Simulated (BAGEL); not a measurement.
# singlet OH+, step by step

Wanted: the energy (singlet OH+, HF/def2-TZVP), then the energy (doublet OH, NEVPT2(3,3)/def2-TZVP), then the energy (doublet OH, CASPT2(3,3)/def2-TZVP) of HO. 

The calculation is run with BAGEL 1.2.2.

1 further run of the same task is left out (set aside as unsound or not needed).

**Experimental background.**

The best established values for the free radical concern the A ²Σ⁺–X ²Π transition. Comb-referenced laser-induced fluorescence on a cold molecular beam puts the v = 0 origin of A at 971954529.2 MHz for ¹⁶OH and at 973940524.8 MHz for ¹⁶OD, the latter with errors of 0.021 and 0.062 MHz [1]. These are origins of an effective Hamiltonian written in N². The stretch is softer in A than in X, so zero-point energy lowers the origin by roughly 280 cm⁻¹ in OH and 200 cm⁻¹ in OD relative to the difference between the potential minima.

For OD, a fit to earlier term values gives 32528.873 cm⁻¹, counted from the lowest X level [2]. This is about 42 cm⁻¹ above the beam value because the zero of energy differs.

The rotational constants of A (v = 0) are 508601.5809 ± 0.0053 MHz for OH and 271124.841 ± 0.013 MHz for OD [1]. For X (v = 0), a global fit from earlier work gives 555661.4693 and 296158.6891 MHz [1], while another set based on earlier data has 18.5504 and 9.8831 cm⁻¹ [2]. The two OH values differ by about 0.016 cm⁻¹, probably through the form of the Hamiltonian. The spin-orbit constant of X in OH, also from earlier data, is −139.0746 cm⁻¹ [2].

Hyperfine constants of A (v = 0) come from fits that join the beam lines to earlier splittings. For the proton, b_F is 772.077 ± 0.026 MHz and c is 161.732 ± 0.068 MHz; for the deuteron they are 118.468 ± 0.020 and 24.863 ± 0.056 MHz, with eQq₀ = 0.277 ± 0.026 MHz [1]. The ratios of H to D, near 6.5, are those expected from the nuclear moments.

The D ²Σ⁻ state was measured by vacuum-ultraviolet Fourier-transform absorption in discharges through water vapour and helium. Counted from the lowest X level, its v = 0 and v = 1 origins are 81798.3457 ± 0.0084 and 84361.745 ± 0.033 cm⁻¹ in OH, and 81904.8700 ± 0.0092 and 83813.5024 ± 0.0059 cm⁻¹ in OD [2]. The vibrational intervals are thus 2563.40 and 1908.63 cm⁻¹. In OD, B is 8.22893 ± 0.00045 cm⁻¹ for v = 0 and 8.0568 ± 0.0059 cm⁻¹ for v = 1 [2].

Matrix values are less direct. The OH stretch lies at 3548.5 cm⁻¹ in irradiated, carbon-doped solid argon at 10 K [4]. A harmonic frequency for the free radical should be roughly 190 cm⁻¹ higher, mostly through anharmonicity, with some 20 cm⁻¹ due to the matrix. In solid neon at 7 K, OH from photolysed trace water shows sharp lines at 308 and 283 nm [3], which match the 0–0 and 1–0 bands of A–X.

The most doubtful value for structural comparison is B = 15.201 ± 0.014 cm⁻¹ for D (v = 0) in OH, a locally perturbed level fitted with higher-order terms [2]. It is about two per cent below what mass scaling from OD gives.

Sources

[1] "Precision spectra of $A\, ^2\Sigma^+,v'=0 \leftarrow X\, ^2\Pi_{3/2},v''=0,J''=3/2$ transitions in $^{16}$OH and $^{16}$OD" (2018, arXiv:1805.10194)
[2] "High-resolution one-photon absorption spectroscopy of the $D\,{}^2\Sigma^- \leftarrow X\,{}^2\Pi$ system of radical OH and OD" (2017, arXiv:1709.02509)
[3] "Can neutral and ionized PAHs be carriers of the UV extinction bump and the diffuse interstellar bands?" (2011, arXiv:1108.2972)
[4] "Laboratory experiments on the low temperature formation of carbonaceous grains in the ISM" (2017, arXiv:1710.08445)

The runs below aren't set against these values.

### Step 1. The system as given

OH+: 2 atoms, total charge +1, spin state singlet. As SMILES of the parent species, `[OH]`. The O1–H2 distance was set to 1.557 Å, away from the relaxed value. That shape belongs to the parent species and isn't relaxed for this state.

### Step 2. A single-point energy at HF/def2-TZVP (density fitting with svp-jkfit) (run 1)

Input file hf.json:

```json
{ "bagel" : [

{
  "title" : "molecule",
  "basis" : "def2-tzvp.json",
  "df_basis" : "svp-jkfit",
  "geometry" : [
    { "atom" : "O", "xyz" : [     1.72895578,    -0.55354991,     0.89195829 ] },
    { "atom" : "H", "xyz" : [    -0.78589930,     0.25161703,    -0.40544074 ] }
  ]
},

{ "title" : "hf", "charge" : 1 },

{ "title" : "print", "file" : "orbitals.molden", "orbitals" : "true" }

]}
```

The basis set def2-TZVP is read from a file made from the Basis Set Exchange's data (not shown).

Command:

```
$ BAGEL_NUM_THREADS=1 BAGEL hf.json > hf.out
```

The program printed:

```text
* using 1 threads per process

  ===============================================================
  ===============================================================

  *** Geometry ***

  { "atom" : "O", "xyz" : [      1.728956,     -0.553550,      0.891958 ] },
  { "atom" : "H", "xyz" : [     -0.785899,      0.251617,     -0.405441 ] },

  Number of auxiliary basis functions:       95

  Since a DF basis is specified, we compute 2- and 3-index integrals:
    o Being stored without compression. Storage requirement is 0.001 GB

  Number of basis functions:       37
  Number of electrons      :        9

    * METHOD: MOLECULE                             0.01

  *** RHF ***

  === Nuclear Repulsion ===
     2.7191333545

      * DIIS with orbital gradients will be used.

  === RHF iteration (def2-tzvp.json) ===
      0        -74.77155571          0.01396497           0.00
      1        -74.79011553          0.00319436           0.00
      2        -74.79114357          0.00095372           0.00
      3        -74.79125723          0.00032675           0.00
      4        -74.79126971          0.00006455           0.00
      5        -74.79127048          0.00001247           0.00
      6        -74.79127051          0.00000163           0.00
      7        -74.79127051          0.00000010           0.00
      8        -74.79127051          0.00000002           0.00
      9        -74.79127051          0.00000000           0.00
    * SCF iteration converged.

    * Permanent dipole moment:
           (    1.402154,    -0.448920,     0.723363) a.u.

    * METHOD: HF                                   0.03

    * METHOD: PRINT                                0.00

  ===============================================================
```

It took 0.18 s on 1 thread of Arm Neoverse V1, shared host.

### Step 3. Doublet neutral OH: a single-point energy at NEVPT2(3,3)/def2-TZVP (density fitting with svp-jkfit) (run 2)

Input file job.json:

```json
{ "bagel" : [

{
  "title" : "molecule",
  "basis" : "def2-tzvp.json",
  "df_basis" : "svp-jkfit",
  "angstrom" : false,
  "geometry" : [
    { "atom" : "O", "xyz" : [  1.72895578, -0.55354991,  0.89195829 ] },
    { "atom" : "H", "xyz" : [ -0.78589930,  0.25161703, -0.40544074 ] }
  ]
},
{
  "title" : "hf",
  "charge" : 1
},
{
  "title" : "casscf",
  "nstate" : 1,
  "nact" : 3,
  "nclosed" : 3,
  "nspin" : 1,
  "active" : [3, 5, 6],
  "maxiter" : 200,
  "natocc" : true
},
{
  "title" : "nevpt2",
  "nstate" : 1,
  "nact" : 3,
  "nclosed" : 3,
  "nspin" : 1,
  "active" : [3, 5, 6],
  "maxiter" : 200,
  "natocc" : true,
  "ncore" : 1
},
{
  "title" : "print",
  "file" : "orbitals.molden",
  "orbitals" : true
}

]}
```

The basis set def2-TZVP is read from a file made from the Basis Set Exchange's data (not shown).

Command:

```
$ BAGEL_NUM_THREADS=1 BAGEL job.json > job.out
```

The program printed:

```text
* using 1 threads per process

  ===============================================================
  ===============================================================

  *** Geometry ***

  { "atom" : "O", "xyz" : [      1.728956,     -0.553550,      0.891958 ] },
  { "atom" : "H", "xyz" : [     -0.785899,      0.251617,     -0.405441 ] },

  Number of auxiliary basis functions:       95

  Since a DF basis is specified, we compute 2- and 3-index integrals:
    o Being stored without compression. Storage requirement is 0.001 GB

  Number of basis functions:       37
  Number of electrons      :        9

    * METHOD: MOLECULE                             0.01

  *** RHF ***

  === Nuclear Repulsion ===
     2.7191333545

      * DIIS with orbital gradients will be used.

  === RHF iteration (def2-tzvp.json) ===
      0        -74.77155571          0.01396497           0.00
      1        -74.79011553          0.00319436           0.00
      2        -74.79114357          0.00095372           0.00
      3        -74.79125723          0.00032675           0.00
      4        -74.79126971          0.00006455           0.00
      5        -74.79127048          0.00001247           0.00
      6        -74.79127051          0.00000163           0.00
      7        -74.79127051          0.00000010           0.00
      8        -74.79127051          0.00000002           0.00
      9        -74.79127051          0.00000000           0.00
    * SCF iteration converged.

    * Permanent dipole moment:
           (    1.402154,    -0.448920,     0.723363) a.u.

    * METHOD: HF                                   0.03

  ---------------------------
      CASSCF calculation
  ---------------------------

    ==== Active orbitals : =====
         Orbital 3
         Orbital 5
         Orbital 6
    ============================

    * nstate   :      1
    * nclosed  :      3
    * nact     :      3
    * nvirt    :     31
  === CASSCF iteration (def2-tzvp.json) ===

    * Using the second-order algorithm

      0  0       -75.30706964     3.51e-02      0.00

      1  0       -75.35564183     2.45e-03      0.01

      2  0       -75.35625259     9.55e-04      0.01

      3  0       -75.35627825     2.88e-04      0.01

      4  0       -75.35628044     8.51e-05      0.01

      5  0       -75.35628063     2.51e-05      0.01

      6  0       -75.35628065     7.43e-06      0.01

      7  0       -75.35628065     2.20e-06      0.01

      8  0       -75.35628065     6.49e-07      0.01

      9  0       -75.35628065     1.92e-07      0.01

     10  0       -75.35628065     5.66e-08      0.01

     11  0       -75.35628065     1.67e-08      0.01

     12  0       -75.35628065     4.95e-09      0.01

    * Second-order optimization converged. *

     guess   0:   closed 1..                  open .1.

  === FCI iteration ===

      0  0       -75.28287381     7.29e-02      0.00
      1  0       -75.35111991     1.66e-02      0.00
      2  0       -75.35596375     2.85e-03      0.00
      3  0 *     -75.35628065     5.14e-14      0.00

     * ci vector, state   0, <S^2> = 0.7500
       2a.    -0.9400615500
       .a2    -0.3009842808
       aba    -0.1308758827
       baa    -0.0654379414
       aab    -0.0654379414

    * METHOD: CASSCF                               0.10

    * freezing 1 orbital

  === DF-NEVPT2 calculation ===

    * 3-index integral transformation done
    * assembly done

      NEVPT2 correlation energy:   -0.1666201205      0.01

          (+0)     -0.0491252347
          (+0)'    -0.0348677547
          (+1)     -0.0108959586
          (+1)'    -0.0001238505
          (+2)     -0.0005567667
          (-1)     -0.0554371380
          (-1)'    -0.0040274288
          (-2)     -0.0115859884

      NEVPT2 total energy:        -75.5229007706

    * METHOD: NEVPT2                               0.01

    * METHOD: PRINT                                0.00

  ===============================================================
```

Wall time 0.3 s (1 thread of Arm Neoverse V1, shared host).

### Step 4. Doublet neutral OH: the energy at CASPT2(3,3)/def2-TZVP (density fitting with svp-jkfit) (run 3)

Input file job.json:

```json
{ "bagel" : [

{
  "title" : "molecule",
  "basis" : "def2-tzvp.json",
  "df_basis" : "svp-jkfit",
  "angstrom" : false,
  "geometry" : [
    { "atom" : "O", "xyz" : [     1.72895578,    -0.55354991,     0.89195829 ] },
    { "atom" : "H", "xyz" : [    -0.78589930,     0.25161703,    -0.40544074 ] }
  ]
},

{
  "title" : "hf",
  "charge" : 1
},

{
  "title" : "casscf",
  "nstate" : 1,
  "nact" : 3,
  "nclosed" : 3,
  "nspin" : 1,
  "active" : [3, 5, 6],
  "maxiter" : 200,
  "natocc" : true
},

{
  "title" : "print",
  "file" : "orbitals.molden",
  "orbitals" : true
},

{
  "title" : "smith",
  "method" : "caspt2",
  "ms" : true,
  "xms" : true,
  "sssr" : true,
  "shift" : 0.2,
  "shift_imag" : true,
  "ncore" : 1
}

]}
```

The basis set def2-TZVP is read from a file made from the Basis Set Exchange's data (not shown).

Command:

```
$ BAGEL_NUM_THREADS=1 BAGEL job.json > job.out
```

The program printed:

```text
* using 1 threads per process

  ===============================================================
  ===============================================================

  *** Geometry ***

  { "atom" : "O", "xyz" : [      1.728956,     -0.553550,      0.891958 ] },
  { "atom" : "H", "xyz" : [     -0.785899,      0.251617,     -0.405441 ] },

  Number of auxiliary basis functions:       95

  Since a DF basis is specified, we compute 2- and 3-index integrals:
    o Being stored without compression. Storage requirement is 0.001 GB

  Number of basis functions:       37
  Number of electrons      :        9

    * METHOD: MOLECULE                             0.01

  *** RHF ***

  === Nuclear Repulsion ===
     2.7191333545

      * DIIS with orbital gradients will be used.

  === RHF iteration (def2-tzvp.json) ===
      0        -74.77155571          0.01396497           0.00
      1        -74.79011553          0.00319436           0.00
      2        -74.79114357          0.00095372           0.00
      3        -74.79125723          0.00032675           0.00
      4        -74.79126971          0.00006455           0.00
      5        -74.79127048          0.00001247           0.00
      6        -74.79127051          0.00000163           0.00
      7        -74.79127051          0.00000010           0.00
      8        -74.79127051          0.00000002           0.00
      9        -74.79127051          0.00000000           0.00
    * SCF iteration converged.

    * Permanent dipole moment:
           (    1.402154,    -0.448920,     0.723363) a.u.

    * METHOD: HF                                   0.04

  ---------------------------
      CASSCF calculation
  ---------------------------

    ==== Active orbitals : =====
         Orbital 3
         Orbital 5
         Orbital 6
    ============================

    * nstate   :      1
    * nclosed  :      3
    * nact     :      3
    * nvirt    :     31
  === CASSCF iteration (def2-tzvp.json) ===

    * Using the second-order algorithm

      0  0       -75.30706964     3.51e-02      0.00

      1  0       -75.35564183     2.45e-03      0.01

      2  0       -75.35625259     9.55e-04      0.01

      3  0       -75.35627825     2.88e-04      0.01

      4  0       -75.35628044     8.51e-05      0.01

      5  0       -75.35628063     2.51e-05      0.01

      6  0       -75.35628065     7.43e-06      0.01

      7  0       -75.35628065     2.20e-06      0.01

      8  0       -75.35628065     6.49e-07      0.01

      9  0       -75.35628065     1.92e-07      0.01

     10  0       -75.35628065     5.66e-08      0.01

     11  0       -75.35628065     1.67e-08      0.01

     12  0       -75.35628065     4.95e-09      0.01

    * Second-order optimization converged. *

     guess   0:   closed 1..                  open .1.

  === FCI iteration ===

      0  0       -75.28287381     7.29e-02      0.00
      1  0       -75.35111991     1.66e-02      0.00
      2  0       -75.35596375     2.85e-03      0.00
      3  0 *     -75.35628065     5.14e-14      0.00

     * ci vector, state   0, <S^2> = 0.7500
       2a.    -0.9400615500
       .a2    -0.3009842808
       aba    -0.1308758827
       baa    -0.0654379414
       aab    -0.0654379414

    * METHOD: CASSCF                               0.11

    * METHOD: PRINT                                0.00

  === SMITH program ===

    * freezing 1 orbital

    * Approximate memory requirement for SMITH calulation per MPI process:
      o Storage requirement for T-amplitude, lambda, and residual is 0.00 GB
      o Storage requirement for MO integrals is 0.00 GB
    * Calculating and saving rdm4f

    * Zeroth order energy : state  0       -1.0915316324

    * CASPT2 iteration is performed using orthogonal basis

      -------------------------------------------  CASPT2 iteration  ---------------------------------------------------
       #      aibj      arbs      arbi      airj      risj      airs      arst      rist         Etot      error   time
      ------------------------------------------------------------------------------------------------------------------

       0  -0.04906  -0.01420  -0.05847  -0.01169  -0.00073  -0.03432  -0.00491  -0.00015   -0.1735422  0.0026552   0.01
       1  -0.04907  -0.01423  -0.05858  -0.01172  -0.00075  -0.03449  -0.00497  -0.00015   -0.1739721  0.0002544   0.01
       2  -0.04908  -0.01423  -0.05858  -0.01172  -0.00075  -0.03449  -0.00498  -0.00015   -0.1739771  0.0000329   0.01
       3  -0.04908  -0.01423  -0.05858  -0.01172  -0.00075  -0.03450  -0.00498  -0.00015   -0.1739771  0.0000046   0.01
       4  -0.04908  -0.01423  -0.05858  -0.01172  -0.00075  -0.03450  -0.00498  -0.00015   -0.1739771  0.0000007   0.01

      ------------------------------------------------------------------------------------------------------------------

    * CASPT2 energy : state  0      -75.5308613395
        w/o shift correction        -75.5302577912
        reference weight              0.9589869328

    * METHOD: SMITH                                0.07

  ===============================================================
```

Wall time 0.34 s (1 thread of Arm Neoverse V1, shared host).

### Step 5. Summary of results

| quantity | value |
| --- | --- |
| run 1, HF/def2-TZVP: total energy | -74.79127 Eh |
| run 1, HF/def2-TZVP: HOMO energy | -26.86 eV |
| run 1, HF/def2-TZVP: LUMO energy | -10.41 eV |
| run 1, HF/def2-TZVP: HOMO–LUMO gap | 16.45 eV |
| doublet neutral OH, run 2: total energy | -75.52290 Eh |
| doublet neutral OH, run 3: total energy | -75.53086 Eh |
